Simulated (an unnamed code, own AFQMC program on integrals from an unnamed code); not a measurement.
# C₂H₂ (singlet): quantum Monte Carlo beside coupled cluster at distance C1–C2 = 1.197 Å, cc-pVDZ, part 2 of 2

unnamed code, Gaussian basis, and an in-house AFQMC program on its integrals; all values are calculated; cc-pVDZ, frozen cores. Earlier steps stand in the parts before.

## Step 9: CCSDT(Q) on RHF

Contents of in.yaml:

```yaml
crystal:
  periodic: [false, false, false]
  atoms:
    - {symbol: C, position_ang: [0.000000, 0.000000, 0.598483]}
    - {symbol: C, position_ang: [0.000000, 0.000000, -0.598483]}
    - {symbol: H, position_ang: [0.000000, 0.000000, 1.663170]}
    - {symbol: H, position_ang: [0.000000, 0.000000, -1.663170]}
basis:
  gaussian: {orbitals: cc-pVDZ}
magnetization: {spin_polarized: false}
correlation: {method: ccsdt_q, electrons: outside_noble_gas}
```

Launch:

```sh
> dft run in.yaml --threads 1 --pin off --events-out ev --progress --plain --max-ram 1382MiB
```

Standard output (excerpt; [...] marks lines left out):

```text
Functional definition: HF
  name "HF"
  cite "Fock, Z. Phys. 61, 126 (1930) doi:10.1007/BF01340294"
  parent pbe
[...]
651 factors; integrals over basis functions are off by at most 1.2e-7 eV
[...]
mean field -2090.54145843 eV, -76.8259815772 hartree, gradient 1.4e-6 eV, S^2 0.000000; 0 other end points of the search recorded, 0 dependent functions left out
2 core orbitals not correlated: weight in the atoms' cores, before any rotation towards them, 1.000 or more for the frozen orbitals, at most 0.000 for the correlated occupied ones
reference -2090.54145843 eV, -76.8259815772 hartree; 5, 5 occupied and 31, 31 virtual orbitals, 651 factors
second order -6.92511348 eV of doubles, -0.00000000 eV of singles
cycle   1  -7.09560280 eV  change   -1.7e-1 eV  update   8.2e-2
[...]
cycle  14  -7.70180544 eV  change   -3.6e-7 eV  update   8.1e-8
perturbative correction -0.02702412 eV, -0.0009931180 hartree
Total energy: -2098.27028798 eV, -77.1100108246 hartree
```

Wall time 2.3 s (1 thread of Arm Neoverse V2, shared host).

From the report: correlation -7.7288 eV; T1 0.012; largest double amplitude 0.11.

## Step 10: Phaseless AFQMC, CISD trial on RHF

It reads the integrals that the CCSD(T) run on this determinant wrote.

Launch:

```sh
> afqmc ham --method phaseless --trial cisd --walkers 70 --populations 1 --least-time 40 --time-step 0.005 --steps-per-block 50 --equilibration-blocks 28 --max-blocks 300 --target-error 0.00038 --factor-cut 1e-05 --seed 5603 --release-times 0.24,0.51,0.99,1.62,2.4 --release-step 0.03 --release-every 4 --taylor-order 6
```

Standard output:

```text
orbitals 36  electrons 5 5  factors 274 of 352
reference energy -76.82598077 Eh
CCSD correlation -0.27170826 Eh in 9 cycles, weight of the determinant in the CISD state 0.8855
energy of the start -77.097689 Eh
 block  time / (1/Eh)  mean weight  energy / Eh
     1     0.250  1.0009  -77.094766
     2     0.500  1.0004  -77.097904
     3     0.750  1.0019  -77.102099
     4     1.000  0.9987  -77.108025
     5     1.250  1.0011  -77.104592
     6     1.500  1.0003  -77.111317
     7     1.750  0.9993  -77.104533
     8     2.000  0.9991  -77.104232
     9     2.250  0.9968  -77.108453
    10     2.500  1.0016  -77.105913
    17     4.250  1.0004  -77.113394
    25     6.250  0.9992  -77.107612
    33     8.250  0.9982  -77.102625
    41    10.250  1.0018  -77.103622
    49    12.250  0.9979  -77.107365
    57    14.250  1.0028  -77.108848
    65    16.250  1.0021  -77.108752
    73    18.250  1.0001  -77.104809
    81    20.250  1.0002  -77.110919
    89    22.250  0.9983  -77.106717
    97    24.250  1.0017  -77.112891
   105    26.250  0.9991  -77.106165
   113    28.250  1.0000  -77.100963
   121    30.250  1.0020  -77.105487
   129    32.250  0.9989  -77.109463
   137    34.250  1.0032  -77.120246
   145    36.250  1.0017  -77.104885
   153    38.250  1.0013  -77.107767
   161    40.250  1.0001  -77.106517
   169    42.250  1.0009  -77.102053
   177    44.250  1.0009  -77.118012
   185    46.250  0.9983  -77.112367
   193    48.250  0.9985  -77.107177
   201    50.250  1.0014  -77.117355
   209    52.250  0.9990  -77.100831
   217    54.250  1.0010  -77.107287
   225    56.250  0.9997  -77.112738
   233    58.250  0.9976  -77.114247
   241    60.250  1.0005  -77.107283
   249    62.250  0.9999  -77.111844
   257    64.250  0.9985  -77.106182
   265    66.250  1.0011  -77.131227
   273    68.250  0.9999  -77.117316
   281    70.250  1.0006  -77.110514
   289    72.250  1.0008  -77.127631
   297    74.250  0.9981  -77.106652
   305    76.250  0.9987  -77.120856
   313    78.250  1.0015  -77.113678
   321    80.250  0.9997  -77.121691
blocks merged  error / Eh  count
     1  0.000438  300
     2  0.000519  150
     4  0.000626  75
     8  0.000686  37
    16  0.000782  18
    32  0.000770  9
released: time / (1/Eh)  energy / Eh  error  mean overlap
  0.24  -77.110435  0.000763  0.9997
  0.51  -77.110204  0.000603  0.9983
  0.99  -77.110056  0.000591  1.0085
  1.62  -77.110624  0.000816  0.9984
  2.40  -77.109692  0.000695  0.9981
energy -77.111055 +/- 0.000782 Eh
```

Energy -2098.2987 ± 0.0213 eV. Caveats: constraint bias not in the error; error above the target.

## Step 11: Phaseless AFQMC, single-determinant trial on RHF

It reads the integrals that the CCSD(T) run on this determinant wrote.

Launch:

```sh
> afqmc ham --method phaseless --trial hf --walkers 140 --populations 1 --least-time 40 --time-step 0.005 --steps-per-block 20 --equilibration-blocks 112 --max-blocks 600 --target-error 0.00114 --factor-cut 1e-05 --seed 8147 --taylor-order 6
```

Standard output:

```text
orbitals 36  electrons 5 5  factors 274 of 352
reference energy -76.82598077 Eh
CCSD correlation -0.27170826 Eh in 9 cycles, weight of the determinant in the CISD state 0.8855
energy of the start -76.825981 Eh
 block  time / (1/Eh)  mean weight  energy / Eh
     1     0.100  1.0007  -76.889569
     2     0.200  1.0004  -76.928270
     3     0.300  1.0033  -76.975708
     4     0.400  1.0030  -77.001123
     5     0.500  1.0009  -77.035495
     6     0.600  1.0027  -77.055507
     7     0.700  1.0015  -77.058276
     8     0.800  1.0016  -77.075501
     9     0.900  1.0003  -77.078905
    10     1.000  1.0000  -77.071676
    18     1.800  1.0009  -77.095033
    35     3.500  1.0022  -77.097975
    52     5.200  0.9993  -77.058838
    69     6.900  0.9995  -77.097827
    86     8.600  0.9987  -77.106475
   103    10.300  0.9999  -77.095930
   120    12.000  0.9997  -77.108050
   137    13.700  1.0009  -77.101651
   154    15.400  0.9979  -77.101646
   171    17.100  1.0013  -77.065611
   188    18.800  0.9994  -77.110952
   205    20.500  1.0013  -77.161983
   222    22.200  1.0006  -77.131721
   239    23.900  0.9999  -77.107057
   256    25.600  0.9984  -77.119427
   273    27.300  0.9994  -77.145983
   290    29.000  0.9981  -77.126819
   307    30.700  0.9979  -77.105266
   324    32.400  0.9998  -77.123637
   341    34.100  0.9989  -77.096420
   358    35.800  1.0023  -77.140639
   375    37.500  0.9994  -77.118724
   392    39.200  0.9989  -77.086028
   409    40.900  1.0009  -77.145056
   426    42.600  0.9999  -77.087435
   443    44.300  0.9979  -77.097930
   460    46.000  1.0007  -77.122698
   477    47.700  1.0008  -77.088259
   494    49.400  1.0011  -77.134857
   511    51.100  0.9997  -77.127982
   528    52.800  0.9998  -77.110827
   545    54.500  1.0005  -77.093055
   562    56.200  0.9989  -77.087243
   579    57.900  0.9998  -77.115859
   596    59.600  1.0021  -77.124426
   613    61.300  0.9996  -77.120630
   630    63.000  0.9995  -77.147083
   647    64.700  1.0006  -77.064929
   664    66.400  1.0013  -77.111006
   681    68.100  1.0002  -77.120961
   698    69.800  0.9976  -77.103411
blocks merged  error / Eh  count
     1  0.001093  600
     2  0.001452  300
     4  0.001909  150
     8  0.002392  75
    16  0.002829  37
    32  0.003143  18
    64  0.003626  9
energy -77.114296 +/- 0.003143 Eh
```

Energy -2098.3869 ± 0.0855 eV. Caveats: constraint bias not in the error; error above the target.

## Step 12: Free-projection AFQMC, CISD trial on RHF

It reads the integrals that the CCSD(T) run on this determinant wrote.

Launch:

```sh
> afqmc ham --method free --trial cisd --walkers 70 --time-step 0.03 --max-blocks 80 --target-error 0.00038 --factor-cut 1e-05 --seed 6315 --times 0,0.21,0.42,0.81,1.2,1.8,2.4,3 --taylor-order 8
```

Standard output:

```text
orbitals 36  electrons 5 5  factors 274 of 352
reference energy -76.82598077 Eh
CCSD correlation -0.27170826 Eh in 9 cycles, weight of the determinant in the CISD state 0.8855
repeat  energy at the last time / Eh  error
    10  -77.111336  0.001975
    20  -77.111068  0.001547
    30  -77.110740  0.001253
    40  -77.110836  0.001000
    50  -77.110651  0.000890
    60  -77.111194  0.000854
    70  -77.110626  0.000776
    80  -77.110368  0.000740
time / (1/Eh)  energy / Eh  error  mean overlap
  0.00  -77.097951  0.000437  1.1299
  0.21  -77.103745  0.000447  1.1332
  0.42  -77.106551  0.000478  1.1375
  0.81  -77.108447  0.000393  1.1345
  1.20  -77.109220  0.000468  1.1487
  1.80  -77.110337  0.000502  1.1584
  2.40  -77.111178  0.000645  1.1608
  3.00  -77.110368  0.000740  1.1636
energy -77.110368 +/- 0.000740 Eh
```

Energy -2098.2800 ± 0.0201 eV. Caveats: remainder of the start not in the error; error above the target.

## Step 13: UHF

Edit in.yaml of step 9 so:

```diff
@@ -9,3 +9,4 @@
   gaussian: {orbitals: cc-pVDZ}
-magnetization: {spin_polarized: false}
-correlation: {method: ccsdt_q, electrons: outside_noble_gas}
+magnetization: {spin_polarized: true, initial_magnetization: 0}
+hamiltonian: {xc: hf}
+output: {orbitals: {seedname: orbitals}}
```

Launch:

```sh
> dft run in.yaml --threads 1 --pin off --events-out ev --progress --plain --max-ram 1382MiB
```

Standard output:

```text
Functional definition: HF
  name "HF"
  cite "Fock, Z. Phys. 61, 126 (1930) doi:10.1007/BF01340294"
  parent pbe
  exchange = exact_x
  correlation = 0
352 factors; integrals over basis functions are off by at most 1.2e-3 eV
mean field evaluation 1: about -2089.4030 eV, gradient 1.4e1 eV
mean field evaluation 2: about -2089.4061 eV, gradient 1.4e1 eV
mean field evaluation 4: about -2090.5344 eV, gradient 9.9e-1 eV
mean field evaluation 8: about -2090.5414 eV, gradient 2.3e-5 eV
mean field evaluation 16: about -2090.5398 eV, gradient 7.9e-2 eV
mean field -2090.54143643 eV, -76.8259807691 hartree, gradient 2.3e-5 eV, S^2 0.000000; 0 other end points of the search recorded, 0 dependent functions left out
reference -2090.54143643 eV, -76.8259807691 hartree; 7, 7 occupied and 31, 31 virtual orbitals, 352 factors
Total energy: -2090.54143643 eV, -76.8259807691 hartree
```

Run time: 0.15 s. Hardware: 1 thread of Arm Neoverse V2, shared host.

From the report: ⟨S²⟩ of the determinant 0.000 (pure singlet: 0.00).

## Step 14: AFQMC on the ladder

On the RHF determinant, counted from CCSDT(Q) (a yardstick, not exact):

```
                                                             level  energy (eV)  from CCSDT(Q) (meV)  statistical error (meV)
                                                                HF   -2090.5414              +7728.9                                  
                                                               MP2   -2097.4665               +803.8                                  
                                                              CCSD   -2097.9350               +335.3                                  
                                                           CCSD(T)   -2098.2324                +37.9                                  
                                                          CCSDT(Q)   -2098.2703                  0.0                                  
               Phaseless AFQMC, CISD trial, step 0.005, 70 walkers   -2098.2987                -28.4                     21.3
Phaseless AFQMC, single-determinant trial, step 0.005, 140 walkers   -2098.3869               -116.6                     85.5
          Free-projection AFQMC, CISD trial, step 0.03, 70 walkers   -2098.2800                 -9.7                     20.1
```

The functionals' totals stand on their own zeros and serve differences with other points: PBE -2101.309 eV; r2SCAN -2102.843 eV; PBE0 -2101.518 eV; B3LYP -2104.333 eV; wB97M-V -2103.261 eV; B2PLYP -2101.989 eV.

## Step 15: What came out

The summary covers parts 1 to 2.

| quantity | value |
| --- | --- |
| CCSD(T) on RHF from CCSDT(Q) | +37.9 meV |
| Phaseless AFQMC, CISD trial on RHF from CCSDT(Q) | -28.4 ± 21.3 meV |
| Phaseless AFQMC, single-determinant trial on RHF from CCSDT(Q) | -116.6 ± 85.5 meV |
| Free-projection AFQMC, CISD trial on RHF from CCSDT(Q) | -9.7 ± 20.1 meV |

What this shows: On RHF the phaseless walk with the CISD trial lies -28.4 meV from CCSDT(Q), within three error bars. Free projection has no constraint; at the last time it gives -9.7 ± 20.1 meV. Error bars are statistical and leave out the constraint, the time step and what remains of the start.
